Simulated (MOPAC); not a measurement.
# AM1 run of C4H10S (SMILES CC(C)(C)S)

Aim: a geometry optimisation of C4H10S. 

The calculation is run with MOPAC 23.2.5.

10 further runs of the same task are left out: 10 set aside as unsound or not needed.

**Measured values to compare with.**

CRC Handbook of Chemistry and Physics quotes, for the gas at 298.15 K: heat of formation -26.2 kcal/mol.

The results are compared with them further down.

## Step 1: Starting point

C4H10S has 15 atoms, charge 0, and is taken as a singlet. As SMILES, `CC(C)(C)S`. All atoms were displaced at random from a relaxed shape. The run starts from this shape.

Bond lengths: C1–C2 1.532 Å, C2–C3 1.523 Å, C2–C4 1.493 Å, C2–S5 1.854 Å, C1–H6 1.092 Å, C1–H7 1.116 Å, C1–H8 1.066 Å, C3–H9 1.085 Å, C3–H10 1.095 Å, C3–H11 1.092 Å, C4–H12 1.083 Å, C4–H13 1.100 Å, C4–H14 1.109 Å, S5–H15 1.328 Å. Some angles: C1–C2–C3 108.9°, C1–C2–C4 112.0°, C1–C2–S5 109.2°, C3–C2–C4 111.5°, C3–C2–S5 105.2°, C4–C2–S5 109.8°, C2–C1–H6 109.8°, C2–C1–H7 108.8°, C2–C1–H8 110.4°, C2–C3–H9 111.8°.

## Step 2: A structure relaxation at AM1

Contents of mol.mop:

```
AM1 PRECISE BONDS EF GNORM=0.02 DISP CYCLES=300 AUX(PRECISION=6) THREADS=1
C4H10S

C     -1.296842     0.254020     0.573322
C      0.118601     0.157839    -0.005765
C      1.051612    -0.399760     1.060872
C      0.157365    -0.664513    -1.250907
S      0.750268     1.864596    -0.361715
H     -1.299741     0.929035     1.432130
H     -1.969860     0.706923    -0.193093
H     -1.656537    -0.713698     0.839312
H      1.069586     0.225844     1.946716
H      2.062426    -0.460918     0.645311
H      0.757919    -1.418406     1.323800
H     -0.177468    -1.674992    -1.050244
H      1.166599    -0.677047    -1.689166
H     -0.509664    -0.248823    -2.033223
H     -0.184360     2.167702    -1.254439
```

On the command line:

```bash
$ mopac mol.mop
```

mol.out:

```text
MOPAC v23.2.5
AM1 CALCULATION RESULTS
[...]
 *  GNORM      - EXIT WHEN GRADIENT NORM DROPS BELOW 0.020
[...]
           Empirical Formula: C4 H10 S  =    15 atoms
      MOLECULAR POINT GROUP   :   C1
[...]
 CYCLE:     1 TIME:   0.000 TIME LEFT:  2.00D  GRAD.:   105.641 HEAT: -14.24222
[...]
 CYCLE:    48 TIME:   0.000 TIME LEFT:  2.00D  GRAD.:     0.016 HEAT: -18.71804
[...]
     SCF FIELD WAS ACHIEVED
[...]
                              SUM =        -18.71804 KCAL/MOL = FINAL HEAT OF FORMATION
          TOTAL ENERGY            =       -844.88624 EV
          ELECTRONIC ENERGY       =      -3452.32096 EV
          CORE-CORE REPULSION     =       2607.43472 EV
          COSMO AREA              =        133.40 SQUARE ANGSTROMS
          COSMO VOLUME            =        130.56 CUBIC ANGSTROMS
          GRADIENT NORM           =          0.01615          =       0.00417 PER ATOM
          IONIZATION POTENTIAL    =          8.892972 EV
          HOMO LUMO ENERGIES (EV) =         -8.893  0.834
          NO. OF FILLED LEVELS    =         16
          MOLECULAR WEIGHT        =         90.1830         POINT GROUP:  Cs
[...]
                             CARTESIAN COORDINATES
   1    C       -1.292143191     0.264936303     0.549418861
   2    C        0.113750047     0.176994175     0.000168660
   3    C        1.065480870    -0.375815664     1.039146224
   4    C        0.140920320    -0.662448381    -1.257012219
   5    S        0.750507082     1.825960210    -0.341021088
   6    H       -1.317260126     0.913687306     1.458270707
   7    H       -1.987043627     0.690641323    -0.214360088
   8    H       -1.659057145    -0.753256955     0.829697936
   9    H        1.061202398     0.265893586     1.953731873
  10    H        2.105695332    -0.417254393     0.633601337
  11    H        0.754536904    -1.409572230     1.328069209
  12    H       -0.184760254    -1.707142227    -1.028011114
  13    H        1.173354379    -0.697804048    -1.681699078
[...]
              NET ATOMIC CHARGES AND DIPOLE CONTRIBUTIONS
  ATOM NO.   TYPE          CHARGE      No. of ELECS.   s-Pop       p-Pop
    1          C          -0.210089        4.2101     1.22968     2.98040
    2          C          -0.124042        4.1240     1.21153     2.91252
    3          C          -0.201059        4.2011     1.22561     2.97545
    4          C          -0.210146        4.2101     1.22968     2.98046
    5          S          -0.048903        6.0489     1.87517     4.17374
    6          H           0.093141        0.9069     0.90686
    7          H           0.075390        0.9246     0.92461
    8          H           0.081080        0.9189     0.91892
    9          H           0.091655        0.9083     0.90834
   10          H           0.091598        0.9084     0.90840
   11          H           0.081883        0.9181     0.91812
   12          H           0.081133        0.9189     0.91887
[...]
 DIPOLE           X         Y         Z       TOTAL
 POINT-CHG.    -0.141    -0.772     0.285     0.835
 HYBRID        -1.162    -0.588    -0.624     1.444
 SUM           -1.302    -1.360    -0.339     1.913
[...]
 * JOB ENDED NORMALLY *
[...]
```

Wall time 0.16 s (1 thread of Arm Neoverse V1, shared host).

Steps, from the record of the run:

```csv
step,energy from the first frame kept (eV),largest force (eV/Å)
0,0.0000,2.3712
2,-0.1666,0.6431
4,-0.1849,0.2549
6,-0.1890,0.1410
8,-0.1904,0.2069
10,-0.1914,0.0762
12,-0.1923,0.0656
14,-0.1933,0.0895
16,-0.1937,0.0464
18,-0.1939,0.0214
20,-0.1940,0.0112
22,-0.1940,0.0059
24,-0.1940,0.0066
26,-0.1940,0.0036
28,-0.1940,0.0038
30,-0.1940,0.0047
32,-0.1941,0.0049
34,-0.1941,0.0056
36,-0.1941,0.0038
38,-0.1941,0.0036
40,-0.1941,0.0011
42,-0.1941,0.0008
44,-0.1941,0.0007
46,-0.1941,0.0005
47,-0.1941,0.0003
```

After the run. Bond lengths: C1–C2 1.512 Å, C2–C3 1.514 Å, C2–C4 1.512 Å, C2–S5 1.800 Å, C1–H6 1.117 Å, C1–H7 1.117 Å, C1–H8 1.118 Å, C3–H9 1.117 Å, C3–H10 1.117 Å, C3–H11 1.118 Å, C4–H12 1.118 Å, C4–H13 1.117 Å, C4–H14 1.117 Å, S5–H15 1.320 Å. Some angles: C1–C2–C3 110.9°, C1–C2–C4 110.6°, C1–C2–S5 110.1°, C3–C2–C4 110.9°, C3–C2–S5 104.0°, C4–C2–S5 110.2°, C2–C1–H6 110.5°, C2–C1–H7 110.6°, C2–C1–H8 110.1°, C2–C3–H9 110.5°.

## Step 3: What came out

At AM1:

| quantity | value |
| --- | --- |
| total energy at the end | -31.04900 Eh |
| dipole moment | 1.91 D |
| HOMO energy | -8.89 eV |
| LUMO energy | 0.83 eV |
| HOMO–LUMO gap | 9.73 eV |
| heat of formation | -18.7 kcal/mol |

What this shows: At the final geometry: Bond lengths: C1–C2 1.512 Å, C2–C3 1.514 Å, C2–C4 1.512 Å, C2–S5 1.800 Å, C1–H6 1.117 Å, C1–H7 1.117 Å, C1–H8 1.118 Å, C3–H9 1.117 Å, C3–H10 1.117 Å, C3–H11 1.118 Å, C4–H12 1.118 Å, C4–H13 1.117 Å, C4–H14 1.117 Å, S5–H15 1.320 Å. Some angles: C1–C2–C3 110.9°, C1–C2–C4 110.6°, C1–C2–S5 110.1°, C3–C2–C4 110.9°, C3–C2–S5 104.0°, C4–C2–S5 110.2°, C2–C1–H6 110.5°, C2–C1–H7 110.6°, C2–C1–H8 110.1°, C2–C3–H9 110.5°. The optimisation took 47 steps and changed the energy by -0.194 eV. The measured heat of formation at 298 K is -26.2 kcal/mol (CRC Handbook of Chemistry and Physics); the method is off by +7.5 kcal/mol.
